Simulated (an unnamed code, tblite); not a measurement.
**Ladder of methods for the bulk modulus B0 of zinc-blende AlSb**

Reference value: 58.2 GPa (measured, temperature not stated, not corrected to a static lattice; as tabulated in Toher et al. (2017), arXiv:1611.05714).

```json
[
 {"level (code)": "GFN1-xTB (tblite)", "value (GPa)": "72.6", "cell (Å³/atom)": "26.01"},
 {"level (code)": "LDA (unnamed code)", "value (GPa)": "56.4", "cell (Å³/atom)": "28.47"},
 {"level (code)": "PBE (unnamed code)", "value (GPa)": "…", "cell (Å³/atom)": "30.15"},
 {"level (code)": "PBE0 (unnamed code)", "value (GPa)": "57.1", "cell (Å³/atom)": "29.29"},
 {"level (code)": "Hartree–Fock (unnamed code)", "value (GPa)": "60.3", "cell (Å³/atom)": "30.44"}
]
```

Fill in the missing entries.


- PBE (unnamed code), value (GPa): 49.3

Differences against the reference: GFN1-xTB +25 %, LDA -3.1 %, PBE -15.3 %, PBE0 -1.9 %, Hartree–Fock +3.6 %.

The reference's temperature isn't stated, so close values are not ranked against it.

The measured value isn't corrected to a static lattice, so vibrations enter the comparison. A static lattice is as a rule stiffer than a warm one, by over a tenth in soft solids.  GFN1-xTB: the method was fitted mainly to molecules. GFN1-xTB: the run uses a supercell at the zone centre in place of a k mesh. Each level is taken at its own relaxed cell. Cutoffs and k meshes differ between the levels. The unnamed code's density-functional and Hartree–Fock values are scalar-relativistic unless marked +SOC, with PAW data made under PBE.

Differences are worked out from the printed values.
